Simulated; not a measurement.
# C₃H₅F₃: single points with varied inputs

How do the results and run time of C₃H₅F₃ respond when the settings are drawn wide?

The runs use an electronic-structure code, Gaussian basis; the settings change from run to run.

## 1. The relaxed structure

The geometry comes from an earlier relaxation with PBE0-D4 in a triple-zeta def2 set; it is a stationary point, not always the lowest conformer.

SMILES `CCC(F)(F)F`, 11 atoms, charge 0, spin multiplicity 1.

Atoms are counted from 1 here; the program's logs count them from 0.

Bond lengths: C1–C2 1.518 Å, C1–H7 1.091 Å, C1–H8 1.091 Å, C1–H9 1.091 Å, C2–C3 1.504 Å, C2–H10 1.092 Å, C2–H11 1.092 Å, C3–F4 1.342 Å, C3–F5 1.341 Å, C3–F6 1.342 Å. Angles: C2–C1–H7 111.2°, C2–C1–H8 110.1°, C2–C1–H9 111.2°, H7–C1–H8 108.0°, H7–C1–H9 108.2°, H8–C1–H9 108.0°, C1–C2–C3 113.0°, C1–C2–H10 111.4°, C1–C2–H11 111.4°, C3–C2–H10 106.7°, C3–C2–H11 106.7°, H10–C2–H11 107.4°, C2–C3–F4 112.1°, C2–C3–F5 111.4°, C2–C3–F6 112.1°, F4–C3–F5 107.0°, F4–C3–F6 106.9°, F5–C3–F6 107.0°.

## 2. PBE/6-31++G**

This run has atoms shaken by 0.08 Å, D3(BJ) dispersion.

File in.yaml:

```yaml
crystal:
  periodic: [false, false, false]
  atoms:
    - {symbol: C, position_ang: [-0.086589, -1.109202, 0.689777]}
    - {symbol: C, position_ang: [0.344640, -0.317390, -0.577430]}
    - {symbol: C, position_ang: [0.100089, 1.280732, -0.336280]}
    - {symbol: F, position_ang: [-1.234226, 1.583811, -0.420546]}
    - {symbol: F, position_ang: [0.483042, 1.952339, -1.545581]}
    - {symbol: F, position_ang: [0.651741, 1.780340, 0.637008]}
    - {symbol: H, position_ang: [0.281498, -0.676305, 1.623678]}
    - {symbol: H, position_ang: [0.031744, -2.085379, 0.589620]}
    - {symbol: H, position_ang: [-1.330461, -1.041868, 0.840956]}
    - {symbol: H, position_ang: [1.354047, -0.243355, -0.460222]}
    - {symbol: H, position_ang: [-0.307385, -0.766928, -1.402872]}
basis:
  gaussian: {orbitals: "6-31++G**"}
hamiltonian: {xc: {name: PBE}, dispersion: d3bj}
output: {forces: true}
```

Launch:

```
$ dft run in.yaml --threads 2 --pin off --events-out ev --progress --plain --max-ram 22528MiB --backend cpu
```

Output, shortened:

```text
Functional definition: PBE
  name "PBE"
  cite "Perdew, Burke & Ernzerhof, Phys. Rev. Lett. 77, 3865 (1996) doi:10.1103/PhysRevLett.77.3865"
  parent pbe
[...]
1350 factors; their error is unknown
[...]
mean field -11330.60095907 eV, -416.3919050886 hartree, gradient 4.2e-5 eV, S^2 0.000000; 0 other end points of the search recorded, 0 dependent functions left out
[...]
reference -11330.60103357 eV, -416.3919078265 hartree; 25, 25 occupied and 119, 119 virtual orbitals, 1350 factors
Total energy: -11330.78172908 eV, -416.3985482641 hartree
Atom 0 at    -0.086589    -1.109202     0.689777 Å, force    -4.707096     5.363005     0.589118 eV/Å
Atom 1 at     0.344640    -0.317390    -0.577430 Å, force    -4.324982     1.458583     2.104264 eV/Å
Atom 2 at     0.100089     1.280732    -0.336280 Å, force    -3.731277    -3.831295    -7.902531 eV/Å
Atom 3 at    -1.234226     1.583811    -0.420546 Å, force    -0.952545    -0.112333     1.454896 eV/Å
Atom 4 at     0.483042     1.952339    -1.545581 Å, force     1.248993    -0.330053     0.723889 eV/Å
Atom 5 at     0.651741     1.780340     0.637008 Å, force     2.585347     2.358833     4.715628 eV/Å
Atom 6 at     0.281498    -0.676305     1.623678 Å, force     0.445043    -0.243319     0.169183 eV/Å
Atom 7 at     0.031744    -2.085379     0.589620 Å, force     1.225189    -4.887187    -0.346914 eV/Å
Atom 8 at    -1.330461    -1.041868     0.840956 Å, force     2.821723     0.051462    -0.464904 eV/Å
Atom 9 at     1.354047    -0.243355    -0.460222 Å, force     3.678818    -0.891889    -1.287474 eV/Å
Atom 10 at    -0.307385    -0.766928    -1.402872 Å, force     1.710787     1.064193     0.244846 eV/Å
Dipole moment:     0.147123    -0.489831     0.247477 e Å
```

Run time: 2.1 s. Hardware: 2 threads of AMD EPYC 7R13, shared host.

Largest force 9.542 eV/Å, dipole 2.73 D.

## 3. RPA/ANO-RCC-VTZP

Set apart from the defaults: atoms shaken by 0.15 Å, correlated electrons set to outside_noble_gas, the search for lower states set to full.

File in.yaml:

```yaml
crystal:
  periodic: [false, false, false]
  atoms:
    - {symbol: C, position_ang: [-0.213169, -0.910114, 0.913799]}
    - {symbol: C, position_ang: [0.478571, -0.100159, -0.493138]}
    - {symbol: C, position_ang: [0.124453, 1.026165, -0.087760]}
    - {symbol: F, position_ang: [-1.312939, 1.452046, -0.644621]}
    - {symbol: F, position_ang: [0.435546, 1.726212, -1.328979]}
    - {symbol: F, position_ang: [0.277220, 1.549675, 0.683264]}
    - {symbol: H, position_ang: [0.092138, -0.704217, 1.920987]}
    - {symbol: H, position_ang: [0.005932, -1.903378, 0.971138]}
    - {symbol: H, position_ang: [-1.164607, -0.918687, 0.958927]}
    - {symbol: H, position_ang: [1.190166, -0.513091, -0.466964]}
    - {symbol: H, position_ang: [-0.195503, -0.515751, -1.200194]}
basis:
  gaussian: {orbitals: ANO-RCC-VTZP}
hamiltonian: {xc: {name: HSE06}}
correlation: {method: rpa, electrons: outside_noble_gas}
scf: {lower_state_search: full}
```

Launched as before.

Output, shortened:

```text
Functional definition: HSE06
  name "HSE06"
  cite "Heyd, Scuseria & Ernzerhof, J. Chem. Phys. 118, 8207 (2003) doi:10.1063/1.1564060"
  cite "Krukau, Vydrov, Izmaylov & Scuseria, J. Chem. Phys. 125, 224106 (2006) doi:10.1063/1.2404663"
  cite "Heyd & Scuseria, J. Chem. Phys. 120, 7274 (2004) doi:10.1063/1.1668634"
  cite "Ernzerhof & Perdew, J. Chem. Phys. 109, 3313 (1998) doi:10.1063/1.476928"
  cite "Perdew, Burke & Ernzerhof, Phys. Rev. Lett. 77, 3865 (1996) doi:10.1103/PhysRevLett.77.3865"
  parent pbe
[...]
  # The whole range is PBE's own exchange, as in plane waves. The composition of these papers is wPBEh.
[...]
1459 factors; integrals over basis functions are off by at most 1.0e-3 eV
117 factors; integrals over basis functions are off by at most 6.8e-7 eV
[...]
mean field -11330.85385030 eV, -416.4011986701 hartree, gradient 8.9e-6 eV, S^2 0.000000; 0 other end points of the search recorded, 0 dependent functions left out
6 core orbitals not correlated: weight in the atoms' cores, before any rotation towards them, 1.000 or more for the frozen orbitals, at most 0.000 for the correlated occupied ones
reference -11286.09930909 eV, -414.7564996163 hartree; 19, 19 occupied and 225, 225 virtual orbitals, 1459 factors
Total energy: -11336.12756894 eV, -416.5950042553 hartree
Relativity: scalar
```

Wall time 18 s (2 threads of AMD EPYC 7R13, shared host); peak memory 0.96 GiB.

## 4. SVWN5/def2-TZVPP

This run has charge +1, multiplicity 2, a point charge of 2.00 e beside it, relativity set to none.

File in.yaml:

```yaml
crystal:
  periodic: [false, false, false]
  atoms:
    - {symbol: C, position_ang: [-0.214272, -1.055587, 0.758438]}
    - {symbol: C, position_ang: [0.285968, -0.307544, -0.463632]}
    - {symbol: C, position_ang: [0.025457, 1.171621, -0.393450]}
    - {symbol: F, position_ang: [-1.284074, 1.448913, -0.298469]}
    - {symbol: F, position_ang: [0.482073, 1.800853, -1.485971]}
    - {symbol: F, position_ang: [0.622784, 1.739210, 0.665691]}
    - {symbol: H, position_ang: [0.274369, -0.699063, 1.666451]}
    - {symbol: H, position_ang: [-0.003375, -2.120978, 0.658090]}
    - {symbol: H, position_ang: [-1.291715, -0.935144, 0.880969]}
    - {symbol: H, position_ang: [1.363783, -0.431018, -0.592018]}
    - {symbol: H, position_ang: [-0.195496, -0.668262, -1.375501]}
basis:
  gaussian: {orbitals: def2-TZVPP, point_charges: [{charge: 2.00, position_ang: [5.154, -0.533, -0.719]}]}
total_charge: 1
magnetization: {spin_polarized: true, initial_magnetization: 1}
hamiltonian: {xc: {name: SVWN5}, pseudopotentials: {relativity: none}}
output: {forces: true}
```

Launched as before.

Output, shortened:

```text
Functional definition: SVWN5
  name "SVWN5"
  cite "Dirac, Proc. Camb. Phil. Soc. 26, 376 (1930) doi:10.1017/S0305004100016108"
  cite "Slater, Phys. Rev. 81, 385 (1951) doi:10.1103/PhysRev.81.385"
  cite "Vosko, Wilk & Nusair, Can. J. Phys. 58, 1200 (1980) doi:10.1139/p80-159"
[...]
1303 factors; their error is unknown
[...]
mean field -11250.52883675 eV, -413.4493088681 hartree, gradient 1.9e-6 eV, S^2 0.750625; 8 other end points of the search recorded, 0 dependent functions left out
[...]
reference -11250.52886672 eV, -413.4493099695 hartree; 25, 24 occupied and 231, 232 virtual orbitals, 1303 factors
Total energy: -11250.52886672 eV, -413.4493099695 hartree
Atom 0 at    -0.214272    -1.055587     0.758438 Å, force    -0.518811     3.301249    -1.750651 eV/Å
Atom 1 at     0.285968    -0.307544    -0.463632 Å, force     0.109611    -3.481772     1.771768 eV/Å
Atom 2 at     0.025457     1.171621    -0.393450 Å, force    -2.063066     5.510281    -0.214794 eV/Å
Atom 3 at    -1.284074     1.448913    -0.298469 Å, force     1.067974    -1.158603    -0.087334 eV/Å
Atom 4 at     0.482073     1.800853    -1.485971 Å, force     0.131114    -1.182723     0.486304 eV/Å
Atom 5 at     0.622784     1.739210     0.665691 Å, force     0.162824    -1.228905    -0.436367 eV/Å
Atom 6 at     0.274369    -0.699063     1.666451 Å, force     0.642763    -0.460144     0.862331 eV/Å
Atom 7 at    -0.003375    -2.120978     0.658090 Å, force     0.442088    -1.532030     0.156913 eV/Å
Atom 8 at    -1.291715    -0.935144     0.880969 Å, force    -0.503441    -0.303540    -0.091920 eV/Å
Atom 9 at     1.363783    -0.431018    -0.592018 Å, force     0.341054     0.272105     0.059869 eV/Å
Atom 10 at    -0.195496    -0.668262    -1.375501 Å, force    -0.662031     0.280950    -0.651992 eV/Å
Dipole moment:    -0.288079    -1.117658     0.251554 e Å
```

Wall time 9 s (2 threads of AMD EPYC 7R13, shared host).

Largest force 5.888 eV/Å, ⟨S²⟩ 0.751.

## 5. B97/def2-TZVPD

in.yaml: that of step 4 with these lines changed.

```diff
@@ -15,6 +15,4 @@
 basis:
-  gaussian: {orbitals: def2-TZVPP, point_charges: [{charge: 2.00, position_ang: [5.154, -0.533, -0.719]}]}
-total_charge: 1
-magnetization: {spin_polarized: true, initial_magnetization: 1}
-hamiltonian: {xc: {name: SVWN5}, pseudopotentials: {relativity: none}}
+  gaussian: {orbitals: def2-TZVPD}
+hamiltonian: {xc: {name: B97}}
 output: {forces: true}
```

Launch:

```
$ dft run in.yaml --threads 2 --pin off --events-out ev --progress --plain --max-ram 22528MiB --backend cuda --devices 0, --max-vram 18GiB
```

Output, shortened:

```text
Functional definition: B97
  name "B97"
  cite "Becke, J. Chem. Phys. 107, 8554 (1997) doi:10.1063/1.475007"
[...]
      + integral(e_c_pw_opposite_spin*poly(b97_u_opposite, cos0, cos1, cos2))
1368 factors; their error is unknown
[...]
mean field -11344.99778916 eV, -416.9209788359 hartree, gradient 1.2e-5 eV, S^2 0.000000; 0 other end points of the search recorded, 0 dependent functions left out
[...]
reference -11344.99782399 eV, -416.9209801159 hartree; 25, 25 occupied and 251, 251 virtual orbitals, 1368 factors
Total energy: -11344.99782399 eV, -416.9209801159 hartree
Atom 0 at    -0.214272    -1.055587     0.758438 Å, force    -0.080574    -0.163269     0.208989 eV/Å
Atom 1 at     0.285968    -0.307544    -0.463632 Å, force     0.129772    -0.160360    -0.209755 eV/Å
Atom 2 at     0.025457     1.171621    -0.393450 Å, force     0.019764    -0.080444    -0.015031 eV/Å
Atom 3 at    -1.284074     1.448913    -0.298469 Å, force    -0.432469     0.106337     0.023839 eV/Å
Atom 4 at     0.482073     1.800853    -1.485971 Å, force     0.152087     0.216686    -0.367011 eV/Å
Atom 5 at     0.622784     1.739210     0.665691 Å, force     0.200561     0.202698     0.342921 eV/Å
Atom 6 at     0.274369    -0.699063     1.666451 Å, force     0.018055     0.000959     0.050258 eV/Å
Atom 7 at    -0.003375    -2.120978     0.658090 Å, force     0.008427    -0.058075     0.000963 eV/Å
Atom 8 at    -1.291715    -0.935144     0.880969 Å, force    -0.050116    -0.009516     0.015714 eV/Å
Atom 9 at     1.363783    -0.431018    -0.592018 Å, force     0.049129    -0.022682    -0.009137 eV/Å
Atom 10 at    -0.195496    -0.668262    -1.375501 Å, force    -0.014636    -0.032335    -0.041750 eV/Å
Dipole moment:     0.068128    -0.492677     0.013827 e Å
```

It took 3.2 s on 1 × H100 (card shared with other runs) with 2 threads of AMD EPYC 7R13, shared host; peak host memory 0.92 GiB.

Largest force 0.453 eV/Å, dipole 2.39 D.

(Part 1 of 2 ends here.)
